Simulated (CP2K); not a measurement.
# BLYP-D3(BJ)/DZVP-MOLOPT-SR-GTH (core potential) run of CH4S (methanethiol)

Aim: the vertical ionisation energy of CH4S (methanethiol) at BLYP-D3(BJ)/DZVP-MOLOPT-SR-GTH (core potential), from 2 runs. 

Program for the calculation: CP2K 2026.2.

2 further runs of the same task are left out: 2 set aside as unsound or not needed.

**Measured values to compare with.**

From NIST CCCBDB, for the gas: vertical ionisation energy 9.44 eV; dipole moment 1.52 D.

The results are compared with them further down.

**1. The structure to begin with**

CH4S: 6 atoms, total charge 0, spin state singlet. SMILES: `CS`. The coordinates come from a PBE0-D4/def2-TZVP relaxation.

Bond lengths: C1–S2 1.806 Å, C1–H3 1.089 Å, C1–H4 1.090 Å, C1–H5 1.089 Å, S2–H6 1.342 Å. Angles: C1–S2–H6 97.1°, S2–C1–H3 111.5°, S2–C1–H4 106.2°, S2–C1–H5 111.5°, H3–C1–H4 108.6°, H3–C1–H5 110.3°, H4–C1–H5 108.6°.

**2. A single-point energy at BLYP-D3(BJ)/DZVP-MOLOPT-SR-GTH (core potential)**

molecule.xyz reads:

```xyz
6

C     -0.144730    -0.282510    -0.375110
S      0.565000     0.041950     1.253720
H     -1.183620     0.040360    -0.430010
H     -0.109440    -1.363350    -0.511920
H      0.439040     0.186520    -1.166170
H      0.433740     1.377050     1.229490
```

molecule.inp reads:

```
&force_eval
  method QS
  &dft
    basis_set_file_name BASIS_MOLOPT
    potential_file_name GTH_POTENTIALS
    charge 0
    multiplicity 1
    &qs
      method GPW
      eps_default 1.0E-10
    &end
    &mgrid
      cutoff 400
      rel_cutoff 50
      ngrids 4
    &end
    ! isolated system
    &poisson
      periodic NONE
      poisson_solver MULTIPOLE
    &end
    &scf
      scf_guess ATOMIC
      eps_scf 1.0E-06
      max_scf 100
      added_mos 3
      &diagonalization
        algorithm STANDARD
      &end
      &mixing
        method BROYDEN_MIXING
        alpha 0.2
        nbuffer 4
      &end
    &end
    &xc
      &xc_functional BLYP
      &end
      &vdw_potential
        potential_type PAIR_POTENTIAL
        &pair_potential
          type DFTD3(BJ)
          parameter_file_name dftd3.dat
          reference_functional BLYP
          r_cutoff 15
        &end
      &end
    &end
    ! extra output
    &print
      &moments
        periodic F
        reference COM
        max_moment 1
      &end
      &mo ON
        energies T
        occupation_numbers T
        ndigits 6
        &each
          qs_scf 0
        &end
        add_last NUMERIC
      &end
      &hirshfeld OFF
      &end
    &end
  &end
  &subsys
    ! vacuum box
    &cell
      abc [angstrom] 8.7 9.7 9.4
      periodic NONE
    &end
    &topology
      coord_file_name molecule.xyz
      coord_file_format XYZ
      &center_coordinates
      &end
    &end
    &kind C
      basis_set DZVP-MOLOPT-SR-GTH-q4
      potential GTH-BLYP-q4
    &end
    &kind S
      basis_set DZVP-MOLOPT-SR-GTH-q6
      potential GTH-BLYP-q6
    &end
    &kind H
      basis_set DZVP-MOLOPT-SR-GTH-q1
      potential GTH-BLYP-q1
    &end
  &end
&end

&global
  project_name molecule
  run_type ENERGY
  print_level MEDIUM
&end
```

Run with:

```sh
$ OMP_NUM_THREADS=1 cp2k.psmp molecule.inp > molecule.out
```

The program printed:

```text
CP2K| version string:                                       CP2K version 2026.2
[...]
 GLOBAL| Method name                                                        CP2K
[...]
 GLOBAL| Run type                                                         ENERGY
[...]
 DFT| Spin restricted Kohn-Sham (RKS) calculation                            RKS
 DFT| Multiplicity                                                             1
[...]
 DFT| Charge                                                                   0
[...]
 FUNCTIONAL| BECKE88:
 FUNCTIONAL| LYP:
[...]
 QS| Method:                                                                 GPW
[...]
 QS| Density cutoff [a.u.]:                                                200.0
[...]
 QS| Relative density cutoff [a.u.]:                                        25.0
[...]
                             - Atoms:                                          6
[...]
                             - Spherical basis functions:                     46
[...]
 Number of electrons:                                                         14
[...]
     1 NoMix/Diag. 0.20E+00    0.8     0.89377675       -17.6293512005 -1.76E+01
[...]
    23 Broy./Diag. 0.20E+00    0.8     0.00000083       -18.2007858516 -6.39E-06
  *** SCF run converged in    23 steps ***
[...]
  Overlap energy of the core charge distribution:               0.00000104772542
  Self energy of the core charge distribution:                -43.17243847383305
  Core Hamiltonian energy:                                     11.70514172545733
  Hartree energy:                                              18.64435552156008
  Exchange-correlation energy:                                 -5.37135093802017
  Dispersion energy:                                           -0.00649473444524
  Total energy:                                               -18.20078585155562
[...]
                     Mulliken Population Analysis
 #  Atom  Element  Kind  Atomic population                           Net charge
       1     C        1          4.291233                             -0.291233
       2     S        2          5.961046                              0.038954
       3     H        3          0.926602                              0.073398
       4     H        3          0.923138                              0.076862
       5     H        3          0.927041                              0.072959
       6     H        3          0.970940                              0.029060
 # Total charge                             14.000000                  0.000000
[...]
  Dipole moment [Debye]
    X= -0.5174222E+00 Y=  0.4319161E+00 Z= -0.1037318E+01  Total=      1.2370555
 ENERGY| Total FORCE_EVAL ( QS ) energy [hartree]            -18.200785851555622
[...]
```

It took 21 s on 1 thread of Arm Neoverse V1, shared host; peak memory 0.99 GiB.

**3. The doublet cation, same level**

run.inp reads:

```
&GLOBAL
 PROJECT_NAME run
 RUN_TYPE ENERGY
 PRINT_LEVEL MEDIUM
&END GLOBAL
&FORCE_EVAL
 METHOD QUICKSTEP
 &DFT
  BASIS_SET_FILE_NAME BASIS_MOLOPT
  POTENTIAL_FILE_NAME GTH_POTENTIALS
  CHARGE 1
  MULTIPLICITY 2
  UNRESTRICTED_KOHN_SHAM T
  &QS
   METHOD GPW
   EPS_DEFAULT 1.0E-10
  &END QS
  &MGRID
   CUTOFF 400
   REL_CUTOFF 50
   NGRIDS 4
  &END MGRID
  &POISSON
   PERIODIC NONE
   POISSON_SOLVER MULTIPOLE
  &END POISSON
  &SCF
   SCF_GUESS ATOMIC
   EPS_SCF 1.0E-06
   MAX_SCF 40
   &OT
    MINIMIZER CG
    PRECONDITIONER FULL_ALL
   &END OT
   &OUTER_SCF
    EPS_SCF 1.0E-06
    MAX_SCF 8
   &END OUTER_SCF
  &END SCF
  &XC
   &XC_FUNCTIONAL BLYP
   &END XC_FUNCTIONAL
   &VDW_POTENTIAL
    POTENTIAL_TYPE PAIR_POTENTIAL
    &PAIR_POTENTIAL
     TYPE DFTD3(BJ)
     PARAMETER_FILE_NAME dftd3.dat
     REFERENCE_FUNCTIONAL BLYP
     R_CUTOFF 15
    &END PAIR_POTENTIAL
   &END VDW_POTENTIAL
  &END XC
  &PRINT
   &MOMENTS
    PERIODIC F
    REFERENCE COM
    MAX_MOMENT 1
   &END MOMENTS
   &MO_CUBES
    NLUMO 3
    NHOMO -1
    WRITE_CUBE F
   &END MO_CUBES
   &HIRSHFELD OFF
   &END HIRSHFELD
  &END PRINT
 &END DFT
 &SUBSYS
  &CELL
   ABC 8.7 9.7 9.4
   PERIODIC NONE
  &END CELL
  &COORD
   UNIT bohr
   C     -0.2735001    -0.5338665    -0.7088552
   S      1.0676953     0.0792740     2.3691874
   H     -2.2367176     0.0762693    -0.8126011
   H     -0.2068116    -2.5763581    -0.9673886
   H      0.8296654     0.3524717    -2.2037419
   H      0.8196498     2.6022474     2.3233994
  &END COORD
  &TOPOLOGY
   &CENTER_COORDINATES
   &END CENTER_COORDINATES
  &END TOPOLOGY
  &KIND C
   BASIS_SET DZVP-MOLOPT-SR-GTH-q4
   POTENTIAL GTH-BLYP-q4
  &END KIND
  &KIND S
   BASIS_SET DZVP-MOLOPT-SR-GTH-q6
   POTENTIAL GTH-BLYP-q6
  &END KIND
  &KIND H
   BASIS_SET DZVP-MOLOPT-SR-GTH-q1
   POTENTIAL GTH-BLYP-q1
  &END KIND
 &END SUBSYS
&END FORCE_EVAL
```

Run with:

```sh
$ OMP_NUM_THREADS=1 cp2k.psmp -i run.inp -o run.out
```

The program printed (excerpt; [...] marks lines left out):

```text
CP2K| version string:                                       CP2K version 2026.2
[...]
 GLOBAL| Method name                                                        CP2K
[...]
 GLOBAL| Run type                                                         ENERGY
[...]
 DFT| Spin unrestricted (spin-polarized) Kohn-Sham calculation               UKS
 DFT| Multiplicity                                                             2
[...]
 DFT| Charge                                                                   1
[...]
 FUNCTIONAL| BECKE88:
 FUNCTIONAL| LYP:
[...]
 QS| Method:                                                                 GPW
[...]
 QS| Density cutoff [a.u.]:                                                200.0
[...]
 QS| Relative density cutoff [a.u.]:                                        25.0
[...]
                             - Atoms:                                          6
[...]
                             - Spherical basis functions:                     46
[...]
 Number of electrons:                                                          7
[...]
     1 OT CG       0.15E+00    1.4     0.13093385       -16.3339579065 -1.63E+01
[...]
    29 OT CG       0.15E+00    1.4     0.00000055       -17.8713256468 -5.44E-11
  *** SCF run converged in    29 steps ***
[...]
  Overlap energy of the core charge distribution:               0.00000104772589
  Self energy of the core charge distribution:                -43.17243847383305
  Core Hamiltonian energy:                                     11.33083317892350
  Hartree energy:                                              19.03483707801693
  Exchange-correlation energy:                                 -5.05806374312727
  Dispersion energy:                                           -0.00649473445887
  Total energy:                                               -17.87132564675287
[...]
                     Mulliken Population Analysis
 #  Atom  Element  Kind  Atomic population (alpha,beta) Net charge  Spin moment
       1     C        1         2.088987     2.078647    -0.167634     0.010340
       2     S        2         3.114648     2.194550     0.690802     0.920099
       3     H        3         0.458806     0.418435     0.122759     0.040372
[...]
  Dipole moment [Debye]
    X= -0.4706250E+00 Y=  0.9351143E+00 Z= -0.8418269E+00  Total=      1.3433537
[...]
 HOMO - LUMO gap [eV] :    2.754678
 ENERGY| Total FORCE_EVAL ( QS ) energy [hartree]            -17.871325646752865
[...]
```

It took 68 s on 1 thread of Arm Neoverse V1, shared host; peak memory 0.88 GiB.

**4. Outcome**

At BLYP-D3(BJ)/DZVP-MOLOPT-SR-GTH (core potential):

| quantity | value |
| --- | --- |
| singlet CH4S: total energy | -18.20079 Eh |
| singlet CH4S: dipole moment | 1.24 D |
| singlet CH4S: HOMO energy | -5.06 eV |
| singlet CH4S: LUMO energy | 0.70 eV |
| singlet CH4S: HOMO–LUMO gap | 5.76 eV |
| singlet CH4S: dispersion energy | -17.05 kJ/mol |
| doublet cation: total energy | -17.87133 Eh |
| doublet cation: HOMO energy (highest over α and β) | -14.54 eV |
| doublet cation: LUMO energy (lowest over α and β) | -12.76 eV |
| doublet cation: dispersion energy | -17.05 kJ/mol |
| doublet cation: ⟨S²⟩ | 0.754 |
| vertical ionisation energy (to the doublet cation) | 8.965 eV |

What this shows: Removing an electron at fixed nuclei costs 8.97 eV (207 kcal/mol). −ε(HOMO) before ionisation, 5.06 eV, is 3.90 eV below this ionisation energy. The measured vertical value is 9.44 eV (NIST CCCBDB): this level is 0.47 eV (5 %) too low. At BLYP-D3(BJ)/DZVP-MOLOPT-SR-GTH: The measured dipole moment is 1.52 D (NIST CCCBDB); the computed value is 0.28 D (19 %) too low.
